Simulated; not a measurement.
Task: HgS (zinc blende, F-43m) is relaxed with DFT-PBE with PAW potentials. What lattice parameters of the conventional cell result?

Result: a = 5.991 Å.

Task: Is it a metal or does it have a gap at this level?

Result: No gap at this level.

Measured, for comparison: a (Å) 5.841 [room temperature; 295 K; as given in arXiv:0908.2634] against 5.991. The calculation is for a static lattice.

The cell was relaxed with PBE under the symmetry of its start. Scalar-relativistic: spin–orbit coupling is off unless named, which matters more the heavier the elements.

Potentials: the later of the program's two PAW sets.
